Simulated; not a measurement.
# AlH₅OSi: one molecule under many settings

Aim: run AlH₅OSi under a spread of inputs, and see what each costs and gives.

Computed with an electronic-structure code, Gaussian basis. Level: the settings change from run to run.

1 further run of the same task is left out (it didn't finish).

### 1 The relaxed structure

The geometry comes from an earlier relaxation with PBE0-D4 in a triple-zeta def2 set; it is a stationary point, not always the lowest conformer.

8 atoms, charge 0, spin multiplicity 1.

Atoms are counted from 1 here; the program's logs count them from 0.

Bond lengths: O1–Si2 1.661 Å, O1–H4 0.959 Å, Si2–Al3 2.460 Å, Si2–H5 1.498 Å, Si2–H6 1.499 Å, Al3–H7 1.591 Å, Al3–H8 1.588 Å. Angles: Si2–O1–H4 117.0°, O1–Si2–Al3 109.0°, O1–Si2–H5 110.4°, O1–Si2–H6 110.5°, Al3–Si2–H5 111.2°, Al3–Si2–H6 111.1°, H5–Si2–H6 104.5°, Si2–Al3–H7 118.5°, Si2–Al3–H8 122.5°, H7–Al3–H8 119.1°.

### 2 SPW92/def2-SVP

Set apart from the defaults: finite nuclei.

Contents of in.yaml:

```yaml
crystal:
  periodic: [false, false, false]
  atoms:
    - {symbol: O, position_ang: [-1.713831, 0.101176, -0.693089]}
    - {symbol: Si, position_ang: [-0.214277, 0.675447, -0.269878]}
    - {symbol: Al, position_ang: [1.101276, -1.159127, 0.706314]}
    - {symbol: H, position_ang: [-2.324006, 0.726528, -1.087368]}
    - {symbol: H, position_ang: [0.476948, 1.262937, -1.462576]}
    - {symbol: H, position_ang: [-0.343224, 1.818661, 0.690423]}
    - {symbol: H, position_ang: [2.590283, -0.856920, 1.178058]}
    - {symbol: H, position_ang: [0.519131, -2.625800, 0.882216]}
basis:
  gaussian: {orbitals: def2-SVP, nuclear_model: gaussian}
hamiltonian: {xc: {name: SPW92}}
output: {forces: true}
```

Started as:

```console
dft run in.yaml --threads 2 --pin off --events-out ev --progress --plain --max-ram 4352MiB
```

The log of the run:

```text
Functional definition: SPW92
  name "SPW92"
  cite "Dirac, Proc. Camb. Phil. Soc. 26, 376 (1930) doi:10.1017/S0305004100016108"
  cite "Slater, Phys. Rev. 81, 385 (1951) doi:10.1103/PhysRev.81.385"
  cite "Perdew & Wang, Phys. Rev. B 45, 13244 (1992) doi:10.1103/PhysRevB.45.13244"
  exchange = slater_x
  correlation = pw_c
822 factors; their error is unknown
mean field evaluation 1: about -16514.8751 eV, gradient 5.4e1 eV
mean field evaluation 2: about -16440.0424 eV, gradient 1.5e2 eV
mean field evaluation 4: about -16520.3703 eV, gradient 6.4e0 eV
mean field evaluation 8: about -16520.5054 eV, gradient 1.0e-1 eV
mean field evaluation 16: about -16520.4537 eV, gradient 1.9e-5 eV
mean field -16520.45372859 eV, -607.1154765598 hartree, gradient 1.9e-5 eV, S^2 0.000000; 0 other end points of the search recorded, 0 dependent functions left out
the calculation of the forces begins
reference -16520.45376742 eV, -607.1154779869 hartree; 20, 20 occupied and 55, 55 virtual orbitals, 822 factors
Total energy: -16520.45376742 eV, -607.1154779869 hartree
Atom 0 at    -1.713831     0.101176    -0.693089 Å, force     0.123861    -0.747003     0.240735 eV/Å
Atom 1 at    -0.214277     0.675447    -0.269878 Å, force     0.185915    -0.310878     0.150914 eV/Å
Atom 2 at     1.101276    -1.159127     0.706314 Å, force    -0.215105     0.285412    -0.156360 eV/Å
Atom 3 at    -2.324006     0.726528    -1.087368 Å, force    -0.489648     0.503539    -0.316847 eV/Å
Atom 4 at     0.476948     1.262937    -1.462576 Å, force     0.241756     0.144949    -0.260157 eV/Å
Atom 5 at    -0.343224     1.818661     0.690423 Å, force     0.044013     0.279066     0.259445 eV/Å
Atom 6 at     2.590283    -0.856920     1.178058 Å, force     0.189736     0.039665     0.060319 eV/Å
Atom 7 at     0.519131    -2.625800     0.882216 Å, force    -0.080530    -0.194749     0.021950 eV/Å
Dipole moment:    -0.113627     0.189543    -0.092413 e Å
```

Wall time 1 s (2 threads of Arm Neoverse N1, shared host).

Largest force 0.795 eV/Å, dipole 1.15 D.

### 3 B97/aug-cc-pVDZ

Set apart from the defaults: charge +1, multiplicity 2.

Edit in.yaml of step 2 so:

```diff
@@ -12,4 +12,6 @@
 basis:
-  gaussian: {orbitals: def2-SVP, nuclear_model: gaussian}
-hamiltonian: {xc: {name: SPW92}}
+  gaussian: {orbitals: aug-cc-pVDZ}
+total_charge: 1
+magnetization: {spin_polarized: true, initial_magnetization: 1}
+hamiltonian: {xc: {name: B97}}
 output: {forces: true}
```

Launched as before.

The log of the run:

```text
Functional definition: B97
  name "B97"
  cite "Becke, J. Chem. Phys. 107, 8554 (1997) doi:10.1063/1.475007"
  parameter cx = 0.1943
  parameter cx0 = 0.8094
  parameter cx1 = 0.5073
  parameter cx2 = 0.7481
  parameter css0 = 0.1737
  parameter css1 = 2.3487
  parameter css2 = -2.4868
  parameter cos0 = 0.9454
  parameter cos1 = 0.7471
  parameter cos2 = -4.5961
  exchange = spin_sum(e_x_unif_s*poly(b97_u_x, cx0, cx1, cx2)) + cx*exact_x
  correlation = spin_sum(e_c_pw_same_spin*poly(b97_u_same, css0, css1, css2))
      + integral(e_c_pw_opposite_spin*poly(b97_u_opposite, cos0, cos1, cos2))
1187 factors; integrals over basis functions are off by at most 6.7e-4 eV
mean field evaluation 1: about -16575.2185 eV, gradient 6.1e1 eV
mean field evaluation 2: about -16372.2116 eV, gradient 1.4e2 eV
mean field evaluation 4: about -16587.0368 eV, gradient 1.9e1 eV
mean field evaluation 8: about -16591.2848 eV, gradient 2.0e0 eV
mean field evaluation 16: about -16591.3796 eV, gradient 1.1e-2 eV
mean field evaluation 32: about -16591.1755 eV, gradient 1.7e0 eV
mean field -16591.37956823 eV, -609.7219530916 hartree, gradient 5.1e-5 eV, S^2 0.753164; 2 other end points of the search recorded, 0 dependent functions left out
the calculation of the forces begins
reference -16591.37960382 eV, -609.7219543995 hartree; 20, 19 occupied and 102, 103 virtual orbitals, 1187 factors
Total energy: -16591.37960382 eV, -609.7219543995 hartree
Atom 0 at    -1.713831     0.101176    -0.693089 Å, force     0.665892    -0.502014     0.385779 eV/Å
Atom 1 at    -0.214277     0.675447    -0.269878 Å, force    -1.718030     2.428232    -1.285636 eV/Å
Atom 2 at     1.101276    -1.159127     0.706314 Å, force     1.422097    -1.831656     1.016839 eV/Å
Atom 3 at    -2.324006     0.726528    -1.087368 Å, force    -0.575937     0.121676    -0.252344 eV/Å
Atom 4 at     0.476948     1.262937    -1.462576 Å, force     0.585826    -0.619124    -0.153527 eV/Å
Atom 5 at    -0.343224     1.818661     0.690423 Å, force     0.249022    -0.391172     0.734016 eV/Å
Atom 6 at     2.590283    -0.856920     1.178058 Å, force    -0.060227     0.621052    -0.187825 eV/Å
Atom 7 at     0.519131    -2.625800     0.882216 Å, force    -0.568643     0.173007    -0.257303 eV/Å
Dipole moment:     0.354482     0.098845     0.109641 e Å
```

It took 26 s on 2 threads of Arm Neoverse N1, shared host; peak memory 0.44 GiB.

Largest force 3.240 eV/Å, ⟨S²⟩ 0.753.

### 4 revPBE/pcseg-2

This run has charge +1, multiplicity 2, the search for lower states set to light.

Edit in.yaml of step 3 so:

```diff
@@ -12,6 +12,7 @@
 basis:
-  gaussian: {orbitals: aug-cc-pVDZ}
+  gaussian: {orbitals: pcseg-2}
 total_charge: 1
 magnetization: {spin_polarized: true, initial_magnetization: 1}
-hamiltonian: {xc: {name: B97}}
+hamiltonian: {xc: {name: revPBE}}
+scf: {lower_state_search: light}
 output: {forces: true}
```

Launched as before.

The log of the run:

```text
Functional definition: revPBE
  name "revPBE"
  cite "Zhang & Yang, Phys. Rev. Lett. 80, 890 (1998) doi:10.1103/PhysRevLett.80.890"
  cite "Perdew, Burke & Ernzerhof, Phys. Rev. Lett. 77, 3865 (1996) doi:10.1103/PhysRevLett.77.3865"
  parameter kappa = 1.245
  parameter beta = 0.06672455060314922
  exchange = pbe_x(kappa = kappa, mu = beta*pi^2/3)
  correlation = pbe_c(beta = beta)
932 factors; their error is unknown
mean field evaluation 1: about -16573.2010 eV, gradient 6.9e1 eV
mean field evaluation 2: about -16316.1409 eV, gradient 1.6e2 eV
mean field evaluation 4: about -16585.6596 eV, gradient 2.5e1 eV
mean field evaluation 8: about -16592.0170 eV, gradient 1.7e0 eV
mean field evaluation 16: about -16592.0063 eV, gradient 8.9e-3 eV
mean field evaluation 32: about -16591.0268 eV, gradient 1.0e1 eV
mean field -16592.00631729 eV, -609.7449856944 hartree, gradient 2.4e-5 eV, S^2 0.752797; 7 other end points of the search recorded, 0 dependent functions left out
the calculation of the forces begins
reference -16592.00638630 eV, -609.7449882307 hartree; 20, 19 occupied and 148, 149 virtual orbitals, 932 factors
Total energy: -16592.00638630 eV, -609.7449882307 hartree
Atom 0 at    -1.713831     0.101176    -0.693089 Å, force     1.527874    -0.236804     0.646206 eV/Å
Atom 1 at    -0.214277     0.675447    -0.269878 Å, force    -2.262635     1.836213    -1.340309 eV/Å
Atom 2 at     1.101276    -1.159127     0.706314 Å, force     1.226173    -1.586333     0.878738 eV/Å
Atom 3 at    -2.324006     0.726528    -1.087368 Å, force    -0.755623     0.213173    -0.344786 eV/Å
Atom 4 at     0.476948     1.262937    -1.462576 Å, force     0.553044    -0.556205    -0.160818 eV/Å
Atom 5 at    -0.343224     1.818661     0.690423 Å, force     0.229704    -0.337440     0.691344 eV/Å
Atom 6 at     2.590283    -0.856920     1.178058 Å, force     0.015204     0.576357    -0.147899 eV/Å
Atom 7 at     0.519131    -2.625800     0.882216 Å, force    -0.533741     0.091038    -0.222476 eV/Å
Dipole moment:     0.340550     0.097664     0.104685 e Å
```

It took 13 s on 2 threads of Arm Neoverse N1, shared host.

Largest force 3.207 eV/Å, ⟨S²⟩ 0.753.

### 5 B97/ANO-RCC-VTZP

Edit in.yaml of step 4 so:

```diff
@@ -12,7 +12,4 @@
 basis:
-  gaussian: {orbitals: pcseg-2}
-total_charge: 1
-magnetization: {spin_polarized: true, initial_magnetization: 1}
-hamiltonian: {xc: {name: revPBE}}
-scf: {lower_state_search: light}
+  gaussian: {orbitals: ANO-RCC-VTZP}
+hamiltonian: {xc: {name: B97}}
 output: {forces: true}
```

The command is unchanged.

The log of the run:

```text
Functional definition: B97
  name "B97"
  cite "Becke, J. Chem. Phys. 107, 8554 (1997) doi:10.1063/1.475007"
  parameter cx = 0.1943
  parameter cx0 = 0.8094
  parameter cx1 = 0.5073
  parameter cx2 = 0.7481
  parameter css0 = 0.1737
  parameter css1 = 2.3487
  parameter css2 = -2.4868
  parameter cos0 = 0.9454
  parameter cos1 = 0.7471
  parameter cos2 = -4.5961
  exchange = spin_sum(e_x_unif_s*poly(b97_u_x, cx0, cx1, cx2)) + cx*exact_x
  correlation = spin_sum(e_c_pw_same_spin*poly(b97_u_same, css0, css1, css2))
      + integral(e_c_pw_opposite_spin*poly(b97_u_opposite, cos0, cos1, cos2))
1251 factors; their error is unknown
mean field evaluation 1: about -16627.1307 eV, gradient 5.5e1 eV
mean field evaluation 2: about -16611.0657 eV, gradient 1.1e2 eV
mean field evaluation 4: about -16632.3460 eV, gradient 2.2e0 eV
mean field evaluation 8: about -16632.4173 eV, gradient 2.8e-2 eV
mean field -16632.41733546 eV, -611.2300632208 hartree, gradient 6.9e-6 eV, S^2 0.000000; 0 other end points of the search recorded, 0 dependent functions left out
the calculation of the forces begins
reference -16632.41737753 eV, -611.2300647670 hartree; 20, 20 occupied and 148, 148 virtual orbitals, 1251 factors
Total energy: -16632.41737753 eV, -611.2300647670 hartree
Relativity: scalar
Atom 0 at    -1.713831     0.101176    -0.693089 Å, force    -0.377044    -0.104669    -0.116442 eV/Å
Atom 1 at    -0.214277     0.675447    -0.269878 Å, force     0.385284     0.185403     0.098747 eV/Å
Atom 2 at     1.101276    -1.159127     0.706314 Å, force     0.064675    -0.082402     0.045887 eV/Å
Atom 3 at    -2.324006     0.726528    -1.087368 Å, force    -0.033097    -0.012226    -0.009347 eV/Å
Atom 4 at     0.476948     1.262937    -1.462576 Å, force    -0.019005     0.004456     0.006296 eV/Å
Atom 5 at    -0.343224     1.818661     0.690423 Å, force    -0.009600    -0.001647    -0.018112 eV/Å
Atom 6 at     2.590283    -0.856920     1.178058 Å, force    -0.019453    -0.004405    -0.005645 eV/Å
Atom 7 at     0.519131    -2.625800     0.882216 Å, force     0.008241     0.015490    -0.001385 eV/Å
Dipole moment:    -0.075963     0.174064    -0.074187 e Å
```

Wall time 20 s (2 threads of Arm Neoverse N1, shared host); peak memory 0.48 GiB.

Largest force 0.439 eV/Å, dipole 0.98 D.

### 6 RPBE/def2-TZVP

Set apart from the defaults: finite nuclei, D3(BJ) dispersion.

Edit in.yaml of step 5 so:

```diff
@@ -12,4 +12,4 @@
 basis:
-  gaussian: {orbitals: ANO-RCC-VTZP}
-hamiltonian: {xc: {name: B97}}
+  gaussian: {orbitals: def2-TZVP, nuclear_model: gaussian}
+hamiltonian: {xc: {name: RPBE}, dispersion: d3bj}
 output: {forces: true}
```

The command is unchanged.

The log of the run:

```text
Functional definition: RPBE
  name "RPBE"
  cite "Hammer, Hansen & Nørskov, Phys. Rev. B 59, 7413 (1999) doi:10.1103/PhysRevB.59.7413"
  cite "Perdew, Burke & Ernzerhof, Phys. Rev. Lett. 77, 3865 (1996) doi:10.1103/PhysRevLett.77.3865"
  parameter kappa = 0.804
  parameter beta = 0.06672455060314922
  exchange = rpbe_x(kappa = kappa, mu = beta*pi^2/3)
  correlation = pbe_c(beta = beta)
882 factors; their error is unknown
mean field evaluation 1: about -16596.6096 eV, gradient 6.1e1 eV
mean field evaluation 2: about -16516.9607 eV, gradient 1.6e2 eV
mean field evaluation 4: about -16603.0800 eV, gradient 7.5e0 eV
mean field evaluation 8: about -16603.2480 eV, gradient 1.4e-1 eV
mean field evaluation 16: about -16603.2362 eV, gradient 8.9e-5 eV
mean field -16603.23618914 eV, -610.1576758733 hartree, gradient 1.4e-5 eV, S^2 0.000000; 0 other end points of the search recorded, 0 dependent functions left out
the calculation of the forces begins
reference -16603.23623720 eV, -610.1576776394 hartree; 20, 20 occupied and 115, 115 virtual orbitals, 882 factors
Total energy: -16604.14080127 eV, -610.1909197560 hartree
Atom 0 at    -1.713831     0.101176    -0.693089 Å, force    -0.277542    -0.649826     0.062458 eV/Å
Atom 1 at    -0.214277     0.675447    -0.269878 Å, force     0.486948    -0.000398     0.185269 eV/Å
Atom 2 at     1.101276    -1.159127     0.706314 Å, force    -0.124703     0.173010    -0.092338 eV/Å
Atom 3 at    -2.324006     0.726528    -1.087368 Å, force    -0.310376     0.374578    -0.215074 eV/Å
Atom 4 at     0.476948     1.262937    -1.462576 Å, force     0.116771     0.081885    -0.142682 eV/Å
Atom 5 at    -0.343224     1.818661     0.690423 Å, force     0.012731     0.152713     0.131361 eV/Å
Atom 6 at     2.590283    -0.856920     1.178058 Å, force     0.161345     0.034501     0.051087 eV/Å
Atom 7 at     0.519131    -2.625800     0.882216 Å, force    -0.065174    -0.166464     0.019920 eV/Å
Dipole moment:    -0.109032     0.178050    -0.087808 e Å
```

Wall time 2.8 s (2 threads of Arm Neoverse N1, shared host).

Largest force 0.709 eV/Å, dipole 1.09 D.

### 7 SVWN5/aug-pcseg-2

Options: unrestricted orbitals, density fitting with def2-universal-jkfit, a grid of angular degree 11, a point charge of 1.00 e beside it, the search for lower states set to light.

Edit in.yaml of step 6 so:

```diff
@@ -12,4 +12,5 @@
 basis:
-  gaussian: {orbitals: def2-TZVP, nuclear_model: gaussian}
-hamiltonian: {xc: {name: RPBE}, dispersion: d3bj}
-output: {forces: true}
+  gaussian: {orbitals: aug-pcseg-2, fitting: {mean_field: def2-universal-jkfit}, final_grid: {core_spheres: 5, valence_spheres: 4, degree: 11}, point_charges: [{charge: 1.00, position_ang: [7.436, 0.415, -0.977]}]}
+magnetization: {spin_polarized: true, initial_magnetization: 0}
+hamiltonian: {xc: {name: SVWN5}}
+scf: {lower_state_search: light}
```

The command is unchanged.

The log of the run:

```text
Functional definition: SVWN5
  name "SVWN5"
  cite "Dirac, Proc. Camb. Phil. Soc. 26, 376 (1930) doi:10.1017/S0305004100016108"
  cite "Slater, Phys. Rev. 81, 385 (1951) doi:10.1103/PhysRev.81.385"
  cite "Vosko, Wilk & Nusair, Can. J. Phys. 58, 1200 (1980) doi:10.1139/p80-159"
  exchange = slater_x
  correlation = vwn5_c
423 factors; integrals over basis functions are off by at most 1.3e0 eV
mean field evaluation 1: about -16522.0620 eV, gradient 4.5e1 eV
mean field evaluation 2: about -16428.3044 eV, gradient 1.2e2 eV
mean field evaluation 4: about -16529.2371 eV, gradient 5.2e0 eV
mean field evaluation 8: about -16529.4231 eV, gradient 5.5e-1 eV
mean field evaluation 16: about -16529.4241 eV, gradient 8.9e-5 eV
mean field -16529.42413541 eV, -607.4451329301 hartree, gradient 2.0e-5 eV, S^2 0.000000; 0 other end points of the search recorded, 0 dependent functions left out
reference -16529.42422353 eV, -607.4451361687 hartree; 20, 20 occupied and 241, 241 virtual orbitals, 423 factors
Total energy: -16529.42422353 eV, -607.4451361687 hartree
```

Run time: 3.4 s. Hardware: 2 threads of Arm Neoverse N1, shared host; peak memory 0.32 GiB.

⟨S²⟩ 0.000.

### 8 PBE/aug-cc-pVTZ

This run has D3(BJ) dispersion.

Edit in.yaml of step 7 so:

```diff
@@ -12,5 +12,4 @@
 basis:
-  gaussian: {orbitals: aug-pcseg-2, fitting: {mean_field: def2-universal-jkfit}, final_grid: {core_spheres: 5, valence_spheres: 4, degree: 11}, point_charges: [{charge: 1.00, position_ang: [7.436, 0.415, -0.977]}]}
-magnetization: {spin_polarized: true, initial_magnetization: 0}
-hamiltonian: {xc: {name: SVWN5}}
-scf: {lower_state_search: light}
+  gaussian: {orbitals: aug-cc-pVTZ}
+hamiltonian: {xc: {name: PBE}, dispersion: d3bj}
+output: {forces: true}
```

Launched as before.

The log of the run:

```text
Functional definition: PBE
  name "PBE"
  cite "Perdew, Burke & Ernzerhof, Phys. Rev. Lett. 77, 3865 (1996) doi:10.1103/PhysRevLett.77.3865"
  parent pbe
  parameter kappa = 0.804
  parameter beta = 0.06672455060314922
  exchange = pbe_x(kappa = kappa, mu = beta*pi^2/3)
  correlation = pbe_c(beta = beta)
1225 factors; their error is unknown
mean field evaluation 1: about -16587.1388 eV, gradient 6.4e1 eV
mean field evaluation 2: about -16499.6585 eV, gradient 1.7e2 eV
mean field evaluation 4: about -16594.3131 eV, gradient 7.2e0 eV
mean field evaluation 8: about -16594.4924 eV, gradient 1.5e-1 eV
mean field evaluation 16: about -16594.4743 eV, gradient 1.9e-4 eV
mean field -16594.47431790 eV, -609.8356830441 hartree, gradient 6.6e-5 eV, S^2 0.000000; 0 other end points of the search recorded, 0 dependent functions left out
the calculation of the forces begins
reference -16594.47438736 eV, -609.8356855969 hartree; 20, 20 occupied and 241, 241 virtual orbitals, 1225 factors
Total energy: -16594.60250462 eV, -609.8403938193 hartree
Atom 0 at    -1.713831     0.101176    -0.693089 Å, force    -0.410522    -0.584009    -0.005244 eV/Å
Atom 1 at    -0.214277     0.675447    -0.269878 Å, force     0.573550     0.066371     0.200978 eV/Å
Atom 2 at     1.101276    -1.159127     0.706314 Å, force    -0.034003     0.056810    -0.027665 eV/Å
Atom 3 at    -2.324006     0.726528    -1.087368 Å, force    -0.321028     0.307044    -0.201665 eV/Å
Atom 4 at     0.476948     1.262937    -1.462576 Å, force     0.114722     0.091604    -0.164733 eV/Å
Atom 5 at    -0.343224     1.818661     0.690423 Å, force    -0.001077     0.170419     0.140271 eV/Å
Atom 6 at     2.590283    -0.856920     1.178058 Å, force     0.135064     0.030639     0.042393 eV/Å
Atom 7 at     0.519131    -2.625800     0.882216 Å, force    -0.056706    -0.138878     0.015664 eV/Å
Dipole moment:    -0.085116     0.175821    -0.078090 e Å
```

It took 8.5 s on 2 threads of Arm Neoverse N1, shared host; peak memory 0.33 GiB.

Largest force 0.714 eV/Å, dipole 1.01 D.

### 9 CAM-B3LYP/def2-TZVP

Options: charge +1, multiplicity 2, finite nuclei.

Edit in.yaml of step 8 so:

```diff
@@ -12,4 +12,5 @@
 basis:
-  gaussian: {orbitals: aug-cc-pVTZ}
-hamiltonian: {xc: {name: PBE}, dispersion: d3bj}
-output: {forces: true}
+  gaussian: {orbitals: def2-TZVP, nuclear_model: gaussian}
+total_charge: 1
+magnetization: {spin_polarized: true, initial_magnetization: 1}
+hamiltonian: {xc: {name: CAM-B3LYP}}
```

Same command.

The log of the run:

```text
Functional definition: CAM-B3LYP
  name "CAM-B3LYP"
  cite "Yanai, Tew & Handy, Chem. Phys. Lett. 393, 51 (2004) doi:10.1016/j.cplett.2004.06.011"
  cite "Iikura, Tsuneda, Yanai & Hirao, J. Chem. Phys. 115, 3540 (2001) doi:10.1063/1.1383587"
  cite "Becke, Phys. Rev. A 38, 3098 (1988) doi:10.1103/PhysRevA.38.3098"
  cite "Lee, Yang & Parr, Phys. Rev. B 37, 785 (1988) doi:10.1103/PhysRevB.37.785"
  cite "Vosko, Wilk & Nusair, Can. J. Phys. 58, 1200 (1980) doi:10.1139/p80-159"
  parameter alpha = 0.19
  parameter beta = 0.46
  parameter omega = 0.33/bohr
  parameter ac = 0.81
  # Exact exchange under (alpha + beta erf(omega r))/r, Becke's under what is left of 1/r.
  exchange = (1 - alpha - beta)*b88_x + beta*b88_x_sr(omega) + alpha*exact_x + beta*exact_x_lr(omega)
  correlation = (1 - ac)*vwn5_c + ac*lyp_c
891 factors; their error is unknown
270 factors; integrals over basis functions are off by at most 2.1e-5 eV
mean field evaluation 1: about -16583.3792 eV, gradient 5.9e1 eV
mean field evaluation 2: about -16519.8484 eV, gradient 1.1e2 eV
mean field evaluation 4: about -16594.6738 eV, gradient 3.1e0 eV
mean field evaluation 8: about -16594.7359 eV, gradient 1.3e-1 eV
mean field evaluation 16: about -16594.7718 eV, gradient 2.4e-3 eV
mean field evaluation 32: about -16593.7012 eV, gradient 5.9e0 eV
mean field -16594.77177820 eV, -609.8466145084 hartree, gradient 5.7e-5 eV, S^2 0.757285; 4 other end points of the search recorded, 0 dependent functions left out
reference -16594.77191618 eV, -609.8466195792 hartree; 20, 19 occupied and 115, 116 virtual orbitals, 891 factors
Total energy: -16594.77191618 eV, -609.8466195792 hartree
```

Run time: 11 s. Hardware: 2 threads of Arm Neoverse N1, shared host; peak memory 0.33 GiB.

⟨S²⟩ 0.757.

### 10 All runs side by side

```tsv
level	charge	multiplicity	geometry	functions	energy (eV)	time
SPW92/def2-SVP	0	1	relaxed	75	-16520.454	1 s
B97/aug-cc-pVDZ	1	2	relaxed	122	-16591.380	26 s
revPBE/pcseg-2	1	2	relaxed	168	-16592.006	13 s
B97/ANO-RCC-VTZP	0	1	relaxed	168	-16632.417	20 s
RPBE/def2-TZVP	0	1	relaxed	135	-16604.141	2.8 s
SVWN5/aug-pcseg-2	0	1	relaxed, point charge	261	-16529.424	3.4 s
PBE/aug-cc-pVTZ	0	1	relaxed	261	-16594.603	8.5 s
CAM-B3LYP/def2-TZVP	1	2	relaxed	135	-16594.772	11 s
```

### 11 What came out

| quantity | value |
| --- | --- |
| runs | 8 |
| quickest | SPW92/def2-SVP, 1 s |
| slowest | B97/aug-cc-pVDZ, 26 s |
| spread of total energies, same state and geometry | 112.0 eV |
| dipole, same state and geometry | 0.98 to 1.15 D |

What this shows: B97/aug-cc-pVDZ took 26 times as long as SPW92/def2-SVP. The jobs differ in tasks and options as well as level. The totals spread over 112 eV; they can't be compared across methods or bases. Some of these runs are scalar-relativistic and others not, which shifts the totals of all-electron atoms past neon by eV; core potentials, where a basis has them, take the core out of the total altogether. At the PBE0-D4/def2-TZVP geometry and in the same state, runs without warnings or point charges leave forces up to 0.79 eV/Å (SPW92/def2-SVP). At that geometry and state the dipole changes by 17 % between the lowest and highest value.
